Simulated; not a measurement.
**SiPH (singlet): one geometry, many settings at scale of all distances = 0.891**

Aim: run SiPH (singlet) at one geometry under a spread of methods and options, and see what each costs and gives.

The runs use an electronic-structure code, Gaussian basis; the settings change from run to run.

19 further runs of the same task are left out: 1 for a known fault of the program, 16 that didn't finish, 2 set aside as unsound or not needed.

## 1. The system

The geometry derives from a PBE0/def2-TZVP stationary point (not a proven minimum). All distances are scaled together.

3 atoms, charge 0, spin multiplicity 1.

Atoms are counted from 1 here; the program's logs count them from 0.

Bond lengths: Si1–P2 1.732 Å, Si1–H3 1.321 Å. Angles: P2–Si1–H3 180.0°.

## 2. BCCD(T)/6-31G

The input, in.yaml:

```yaml
crystal:
  periodic: [false, false, false]
  atoms:
    - {symbol: Si, position_ang: [0.000000, 0.000000, 0.137036]}
    - {symbol: P, position_ang: [0.000000, 0.000000, -1.595425]}
    - {symbol: H, position_ang: [0.000000, 0.000000, 1.458389]}
basis:
  gaussian: {orbitals: 6-31G}
magnetization: {spin_polarized: true, initial_magnetization: 0}
hamiltonian: {xc: {name: PBE}}
correlation: {method: bccd_t, electrons: outside_noble_gas}
output: {forces: true}
```

Run with:

```console
$ dft run in.yaml --threads 1 --pin off --events-out ev --progress --plain --max-ram 2393MiB
```

Log (excerpt; [...] marks lines left out):

```text
Functional definition: PBE
  name "PBE"
  cite "Perdew, Burke & Ernzerhof, Phys. Rev. Lett. 77, 3865 (1996) doi:10.1103/PhysRevLett.77.3865"
  parent pbe
[...]
312 factors; integrals over basis functions are off by at most 1.2e-4 eV
[...]
mean field -17168.31188384 eV, -630.9238246314 hartree, gradient 2.7e-7 eV, S^2 0.000000; 0 other end points of the search recorded, 0 dependent functions left out
10 core orbitals not correlated: weight in the atoms' cores, before any rotation towards them, 1.000 or more for the frozen orbitals, at most 0.000 for the correlated occupied ones
reference -17143.14456588 eV, -629.9989427555 hartree; 5, 5 occupied and 13, 13 virtual orbitals, 312 factors
second order -3.26758996 eV of doubles, -0.18596584 eV of singles
cycle   1  -3.42469207 eV  change    1.3e-2 eV  update   8.3e-2
[...]
cycle  11  -3.64635364 eV  change   -7.6e-7 eV  update   8.7e-7
perturbative correction -0.09951168 eV, -0.0036569868 hartree
[...]
Total energy: -17146.89043121 eV, -630.1366007671 hartree
Atom 0 at     0.000000     0.000000     0.137036 Å, force    -0.000000     0.000000    11.062837 eV/Å
Atom 1 at     0.000000     0.000000    -1.595425 Å, force    -0.000000     0.000000   -15.679237 eV/Å
Atom 2 at     0.000000     0.000000     1.458389 Å, force    -0.000000     0.000000     4.616401 eV/Å
Dipole moment:     0.000000    -0.000000     0.538714 e Å
```

It took 1.7 s on 1 thread of Arm Neoverse V2, shared host.

From the report: ⟨S²⟩ of the determinant 0.000 (pure singlet: 0.00); correlation -3.7459 eV; largest double amplitude 0.12.

## 3. CISD/def2-SVP

The input, in.yaml:

```yaml
crystal:
  periodic: [false, false, false]
  atoms:
    - {symbol: Si, position_ang: [0.000000, 0.000000, 0.137036]}
    - {symbol: P, position_ang: [0.000000, 0.000000, -1.595425]}
    - {symbol: H, position_ang: [0.000000, 0.000000, 1.458389]}
basis:
  gaussian: {orbitals: def2-SVP}
correlation: {active_space: {ras: {orbitals: [5, 0, 26], electrons: 10, max_holes: 2, max_particles: 2}, fixed_orbitals: true}}
scf: {lower_state_search: off}
output: {forces: true}
```

The command is unchanged.

Log (excerpt; [...] marks lines left out):

```text
Functional definition: HF
  name "HF"
  cite "Fock, Z. Phys. 61, 126 (1930) doi:10.1007/BF01340294"
  parent pbe
[...]
377 factors; integrals over basis functions are off by at most 1.1e-3 eV
[...]
mean field -17141.10804355 eV, -629.9241019402 hartree, gradient 2.9e-6 eV, S^2 0.000000; 0 other end points of the search recorded, 0 dependent functions left out
reference -17141.10804355 eV, -629.9241019402 hartree; 15, 15 occupied and 26, 26 virtual orbitals, 377 factors
state -17146.57895559 eV, -630.1251542492 hartree
[...]
Total energy: -17146.57895559 eV, -630.1251542492 hartree
Atom 0 at     0.000000     0.000000     0.137036 Å, force    -0.000000    -0.000000     7.655198 eV/Å
Atom 1 at     0.000000     0.000000    -1.595425 Å, force     0.000000     0.000000   -11.854234 eV/Å
Atom 2 at     0.000000     0.000000     1.458389 Å, force    -0.000000    -0.000000     4.199035 eV/Å
Dipole moment:    -0.000000     0.000000     0.529599 e Å
Checks for a lower state left out: starts, cluster_reference, orbital_swaps, neighbouring_geometries, increment
```

Run time: 0.84 s. Hardware: 1 thread of Arm Neoverse V2, shared host.

From the report: 6,483 determinants.

## 4. BCCD on RHF/cc-pVTZ

The input, in.yaml:

```yaml
crystal:
  periodic: [false, false, false]
  atoms:
    - {symbol: Si, position_ang: [0.000000, 0.000000, 0.137036]}
    - {symbol: P, position_ang: [0.000000, 0.000000, -1.595425]}
    - {symbol: H, position_ang: [0.000000, 0.000000, 1.458389]}
basis:
  gaussian: {orbitals: cc-pVTZ, fitting: {mean_field: def2-universal-jkfit}}
magnetization: {spin_polarized: false}
hamiltonian: {pseudopotentials: {relativity: scalar}}
correlation: {method: bccd, electrons: valence}
output: {forces: true}
```

Launched as before.

Log (excerpt; [...] marks lines left out):

```text
Functional definition: HF
  name "HF"
  cite "Fock, Z. Phys. 61, 126 (1930) doi:10.1007/BF01340294"
  parent pbe
[...]
274 factors; integrals over basis functions are off by at most 9.6e-1 eV
[...]
mean field -17181.87307449 eV, -631.4221891956 hartree, gradient 1.2e-6 eV, S^2 0.000000; 0 other end points of the search recorded, 0 dependent functions left out
10 core orbitals not correlated: weight in the atoms' cores, before any rotation towards them, 1.000 or more for the frozen orbitals, at most 0.000 for the correlated occupied ones
reference -17181.87307449 eV, -631.4221891956 hartree; 5, 5 occupied and 67, 67 virtual orbitals, 274 factors
second order -6.68222364 eV of doubles, -0.00000000 eV of singles
cycle   1  -7.05843359 eV  change   -3.8e-1 eV  update   7.9e-2
[...]
cycle  11  -7.32054424 eV  change   -9.5e-7 eV  update   2.2e-6
[...]
Total energy: -17189.19361873 eV, -631.6912142345 hartree
Relativity: scalar
Atom 0 at     0.000000     0.000000     0.137036 Å, force    -0.000000    -0.000000     7.518450 eV/Å
Atom 1 at     0.000000     0.000000    -1.595425 Å, force     0.000000    -0.000000   -11.605436 eV/Å
Atom 2 at     0.000000     0.000000     1.458389 Å, force     0.000000     0.000000     4.086986 eV/Å
Dipole moment:     0.000000     0.000000     0.541807 e Å
```

It took 2.5 s on 1 thread of Arm Neoverse V2, shared host.

From the report: correlation -7.3205 eV; largest double amplitude 0.08.

## 5. BCCD/pcseg-2

The input, in.yaml:

```yaml
crystal:
  periodic: [false, false, false]
  atoms:
    - {symbol: Si, position_ang: [0.000000, 0.000000, 0.137036]}
    - {symbol: P, position_ang: [0.000000, 0.000000, -1.595425]}
    - {symbol: H, position_ang: [0.000000, 0.000000, 1.458389]}
basis:
  gaussian: {orbitals: pcseg-2}
magnetization: {spin_polarized: false}
hamiltonian: {xc: {name: PBE0}}
correlation: {method: bccd, electrons: outside_noble_gas}
output: {forces: true}
```

Launched as before.

Log (excerpt; [...] marks lines left out):

```text
Functional definition: PBE0
  name "PBE0"
  cite "Adamo & Barone, J. Chem. Phys. 110, 6158 (1999) doi:10.1063/1.478522"
  cite "Perdew, Burke & Ernzerhof, Phys. Rev. Lett. 77, 3865 (1996) doi:10.1103/PhysRevLett.77.3865"
  parent pbe
[...]
515 factors; integrals over basis functions are off by at most 1.7e-3 eV
[...]
mean field -17172.95929239 eV, -631.0946137453 hartree, gradient 1.1e-6 eV, S^2 0.000000; 0 other end points of the search recorded, 0 dependent functions left out
10 core orbitals not correlated: weight in the atoms' cores, before any rotation towards them, 1.000 or more for the frozen orbitals, at most 0.000 for the correlated occupied ones
reference -17146.61555642 eV, -630.1264993051 hartree; 5, 5 occupied and 67, 67 virtual orbitals, 515 factors
second order -6.60057858 eV of doubles, -0.14719864 eV of singles
cycle   1  -6.86663695 eV  change   -1.2e-1 eV  update   8.5e-2
[...]
cycle  10  -7.14625997 eV  change    2.0e-6 eV  update   1.6e-6
[...]
Total energy: -17153.76181639 eV, -630.3891195149 hartree
Atom 0 at     0.000000     0.000000     0.137036 Å, force    -0.000000    -0.000000     7.183304 eV/Å
Atom 1 at     0.000000     0.000000    -1.595425 Å, force     0.000000     0.000000   -11.196452 eV/Å
Atom 2 at     0.000000     0.000000     1.458389 Å, force     0.000000    -0.000000     4.013148 eV/Å
Dipole moment:    -0.000000     0.000000     0.532204 e Å
```

Wall time 5.5 s (1 thread of Arm Neoverse V2, shared host); peak memory 0.28 GiB.

From the report: correlation -7.1463 eV; largest double amplitude 0.08.

## 6. CCSD on UHF/6-31G*

The input, in.yaml:

```yaml
crystal:
  periodic: [false, false, false]
  atoms:
    - {symbol: Si, position_ang: [0.000000, 0.000000, 0.137036]}
    - {symbol: P, position_ang: [0.000000, 0.000000, -1.595425]}
    - {symbol: H, position_ang: [0.000000, 0.000000, 1.458389]}
basis:
  gaussian: {orbitals: "6-31G*"}
magnetization: {spin_polarized: true, initial_magnetization: 0}
correlation: {method: ccsd, electrons: all}
```

Same command.

Log (excerpt; [...] marks lines left out):

```text
Functional definition: HF
  name "HF"
  cite "Fock, Z. Phys. 61, 126 (1930) doi:10.1007/BF01340294"
  parent pbe
[...]
364 factors; integrals over basis functions are off by at most 1.3e-3 eV
[...]
mean field -17145.54691371 eV, -630.0872274098 hartree, gradient 4.4e-6 eV, S^2 0.000000; 2 other end points of the search recorded, 0 dependent functions left out
reference -17145.54691371 eV, -630.0872274098 hartree; 15, 15 occupied and 25, 25 virtual orbitals, 364 factors
second order -5.51767222 eV of doubles, -0.00000000 eV of singles
cycle   1  -5.84140616 eV  change   -3.2e-1 eV  update   7.6e-2
[...]
cycle   8  -6.11203048 eV  change   -1.5e-5 eV  update   2.3e-5
Total energy: -17151.65894419 eV, -630.3118403871 hartree
```

Run time: 0.99 s. Hardware: 1 thread of Arm Neoverse V2, shared host.

From the report: ⟨S²⟩ of the determinant 0.000 (pure singlet: 0.00); correlation -6.1120 eV; T1 0.011; largest double amplitude 0.09.

## 7. CCSDT/6-31G

The input, in.yaml:

```yaml
crystal:
  periodic: [false, false, false]
  atoms:
    - {symbol: Si, position_ang: [0.000000, 0.000000, 0.137036]}
    - {symbol: P, position_ang: [0.000000, 0.000000, -1.595425]}
    - {symbol: H, position_ang: [0.000000, 0.000000, 1.458389]}
basis:
  gaussian: {orbitals: 6-31G}
magnetization: {spin_polarized: false}
hamiltonian: {xc: {name: PBE0}}
correlation: {method: ccsdt, electrons: outside_noble_gas}
```

Same command.

Log (excerpt; [...] marks lines left out):

```text
Functional definition: PBE0
  name "PBE0"
  cite "Adamo & Barone, J. Chem. Phys. 110, 6158 (1999) doi:10.1063/1.478522"
  cite "Perdew, Burke & Ernzerhof, Phys. Rev. Lett. 77, 3865 (1996) doi:10.1103/PhysRevLett.77.3865"
  parent pbe
[...]
543 factors; integrals over basis functions are off by at most 3.8e-8 eV
[...]
mean field -17169.65105245 eV, -630.9730381702 hartree, gradient 6.4e-6 eV, S^2 0.000000; 0 other end points of the search recorded, 0 dependent functions left out
10 core orbitals not correlated: weight in the atoms' cores, before any rotation towards them, 1.000 or more for the frozen orbitals, at most 0.000 for the correlated occupied ones
reference -17143.29342003 eV, -630.0044130446 hartree; 5, 5 occupied and 13, 13 virtual orbitals, 543 factors
second order -3.21466653 eV of doubles, -0.11582926 eV of singles
cycle   1  -3.34927223 eV  change   -2.9e-2 eV  update   8.3e-2
[...]
cycle  13  -3.67419750 eV  change   -7.0e-7 eV  update   5.5e-7
Total energy: -17146.96761753 eV, -630.1394373121 hartree
```

Run time: 0.87 s. Hardware: 1 thread of Arm Neoverse V2, shared host.

From the report: correlation -3.6742 eV; T1 0.012; largest double amplitude 0.12. The orbitals are Kohn-Sham ones, so correlation energy and T1 don't compare with those on Hartree-Fock orbitals.

## 8. CISD/6-31G*

The input, in.yaml:

```yaml
crystal:
  periodic: [false, false, false]
  atoms:
    - {symbol: Si, position_ang: [0.000000, 0.000000, 0.137036]}
    - {symbol: P, position_ang: [0.000000, 0.000000, -1.595425]}
    - {symbol: H, position_ang: [0.000000, 0.000000, 1.458389]}
basis:
  gaussian: {orbitals: "6-31G*"}
correlation: {active_space: {ras: {orbitals: [5, 0, 25], electrons: 10, max_holes: 2, max_particles: 2}, fixed_orbitals: true}}
```

Same command.

Log:

```text
Functional definition: HF
  name "HF"
  cite "Fock, Z. Phys. 61, 126 (1930) doi:10.1007/BF01340294"
  parent pbe
  exchange = exact_x
  correlation = 0
364 factors; integrals over basis functions are off by at most 1.3e-3 eV
mean field evaluation 1: about -17144.4047 eV, gradient 1.6e1 eV
mean field evaluation 2: about -17144.4231 eV, gradient 1.6e1 eV
mean field evaluation 4: about -17145.5237 eV, gradient 1.7e0 eV
mean field evaluation 8: about -17145.5469 eV, gradient 2.3e-4 eV
mean field -17145.54691371 eV, -630.0872274098 hartree, gradient 1.7e-6 eV, S^2 0.000000; 0 other end points of the search recorded, 0 dependent functions left out
reference -17145.54691371 eV, -630.0872274098 hartree; 15, 15 occupied and 25, 25 virtual orbitals, 364 factors
state -17150.64053846 eV, -630.2744146666 hartree
Total energy: -17150.64053846 eV, -630.2744146666 hartree
```

Run time: 0.66 s. Hardware: 1 thread of Arm Neoverse V2, shared host.

From the report: 6,152 determinants.

## 9. BCCD on RHF/STO-3G

The input, in.yaml:

```yaml
crystal:
  periodic: [false, false, false]
  atoms:
    - {symbol: Si, position_ang: [0.000000, 0.000000, 0.137036]}
    - {symbol: P, position_ang: [0.000000, 0.000000, -1.595425]}
    - {symbol: H, position_ang: [0.000000, 0.000000, 1.458389]}
basis:
  gaussian: {orbitals: STO-3G}
magnetization: {spin_polarized: false}
correlation: {method: bccd, electrons: valence}
accuracy: high
scf: {lower_state_search: off}
output: {forces: true}
```

The command is unchanged.

Log (excerpt; [...] marks lines left out):

```text
Functional definition: HF
  name "HF"
  cite "Fock, Z. Phys. 61, 126 (1930) doi:10.1007/BF01340294"
  parent pbe
[...]
322 factors; integrals over basis functions are off by at most 6.6e-9 eV
[...]
mean field -16950.89350872 eV, -622.9338467173 hartree, gradient 1.1e-8 eV, S^2 0.000000; 0 other end points of the search recorded, 0 dependent functions left out; unrestricted orbitals would lower it
10 core orbitals not correlated: weight in the atoms' cores, before any rotation towards them, 0.999 or more for the frozen orbitals, at most 0.000 for the correlated occupied ones
reference -16950.89350872 eV, -622.9338467173 hartree; 5, 5 occupied and 4, 4 virtual orbitals, 322 factors
second order -3.11506555 eV of doubles, -0.00000000 eV of singles
cycle   1  -3.09680351 eV  change    1.8e-2 eV  update   7.5e-2
[...]
cycle  21  -3.35607157 eV  change   8.9e-10 eV  update  2.4e-10
[...]
Total energy: -16954.24958029 eV, -623.0571800726 hartree
Atom 0 at     0.000000     0.000000     0.137036 Å, force     0.000000     0.000000     5.857386 eV/Å
Atom 1 at     0.000000     0.000000    -1.595425 Å, force    -0.000000     0.000000    -9.979299 eV/Å
Atom 2 at     0.000000     0.000000     1.458389 Å, force    -0.000000    -0.000000     4.121913 eV/Å
Dipole moment:     0.000000     0.000000     0.228078 e Å
Checks for a lower state left out: starts, cluster_reference, orbital_swaps, neighbouring_geometries, increment
```

Run time: 0.27 s. Hardware: 1 thread of Arm Neoverse V2, shared host.

From the report: correlation -3.3561 eV; largest double amplitude 0.16.

## 10. MRCISD+Q(4,8)/6-31G

The input, in.yaml:

```yaml
crystal:
  periodic: [false, false, false]
  atoms:
    - {symbol: Si, position_ang: [0.000000, 0.000000, 0.137036]}
    - {symbol: P, position_ang: [0.000000, 0.000000, -1.595425]}
    - {symbol: H, position_ang: [0.000000, 0.000000, 1.458389]}
basis:
  gaussian: {orbitals: 6-31G}
correlation: {method: fic_mrcisd_q, electrons: outside_noble_gas, active_space: {window: {electrons: 4, orbitals: 8}}}
```

Same command.

Log (excerpt; [...] marks lines left out):

```text
Functional definition: HF
  name "HF"
  cite "Fock, Z. Phys. 61, 126 (1930) doi:10.1007/BF01340294"
  parent pbe
[...]
312 factors; integrals over basis functions are off by at most 1.2e-4 eV
[...]
mean field -17143.48794852 eV, -630.0115618345 hartree, gradient 2.4e-6 eV, S^2 0.000000; 0 other end points of the search recorded, 0 dependent functions left out; unrestricted orbitals would lower it
reference -17143.48794852 eV, -630.0115618345 hartree; 15, 15 occupied and 13, 13 virtual orbitals, 312 factors
state -17144.95546857 eV, -630.0654922019 hartree
contracted CI cycle   1: correlation 0.00000000 eV, 0.0000000000 hartree, residual 9.17e0 eV
contracted CI cycle   2: correlation -1.84135721 eV, -0.0676686294 hartree, residual 2.21e0 eV
contracted CI cycle   3: correlation -1.96750460 eV, -0.0723044605 hartree, residual 6.49e-1 eV
contracted CI cycle   4: correlation -1.97873079 eV, -0.0727170153 hartree, residual 2.20e-1 eV
contracted CI cycle   5: correlation -1.98015843 eV, -0.0727694803 hartree, residual 8.54e-2 eV
contracted CI cycle   6: correlation -1.98036043 eV, -0.0727769035 hartree, residual 3.00e-2 eV
contracted CI cycle   7: correlation -1.98038432 eV, -0.0727777814 hartree, residual 9.70e-3 eV
contracted CI cycle   8: correlation -1.98038692 eV, -0.0727778771 hartree, residual 3.03e-3 eV
contracted CI cycle   9: correlation -1.98038716 eV, -0.0727778859 hartree, residual 9.28e-4 eV
state -17144.95546857 eV, -630.0654922019 hartree; corrected -17147.04603969 eV, -630.1423192733 hartree
Total energy: -17147.04603969 eV, -630.1423192733 hartree
```

Wall time 3 s (1 thread of Arm Neoverse V2, shared host).

From the report: 202 determinants; active occupations 1.93, 1.93, 0.07, 0.07, 0.00, 0.00, 0.00, 0.00.

## 11. The runs in one table

Where basis and cores are those of an earlier FCI/6-31G run (-17147.0568 eV), and the state is the same kind, the miss against it is given.

```tsv
level	correlated	functions	energy (eV)	from FCI (meV)	time
BCCD(T)/6-31G (on PBE orbitals)	outside noble gas	28	-17146.8904	166.3	1.7 s
CISD/def2-SVP	valence	41	-17146.5790		0.84 s
BCCD on RHF/cc-pVTZ (relativity set)	valence	82	-17189.1936		2.5 s
BCCD/pcseg-2 (on PBE0 orbitals)	outside noble gas	82	-17153.7618		5.5 s
CCSD on UHF/6-31G*	all	40	-17151.6589		0.99 s
CCSDT/6-31G (on PBE0 orbitals)	outside noble gas	28	-17146.9676	89.2	0.87 s
CISD/6-31G*	outside noble gas	40	-17150.6405		0.66 s
BCCD on RHF/STO-3G	valence	19	-16954.2496		0.27 s
MRCISD+Q(4,8)/6-31G	outside noble gas	28	-17147.0460	10.7	3 s
```

## 12. What came out

| quantity | value |
| --- | --- |
| runs | 9 |
| quickest | BCCD on RHF/STO-3G, 0.27 s |
| slowest | BCCD/pcseg-2 (on PBE0 orbitals), 5.5 s |

What this shows: Total energies in different bases, with other cores or another treatment of relativity can't be set against each other. BCCD/pcseg-2 (on PBE0 orbitals) took 20 times as long as BCCD on RHF/STO-3G; the jobs differ in more than the method. Among the correlated runs with a miss given, it spans +11 to +166 meV. Cores frozen from Kohn-Sham orbitals shift the total energy.
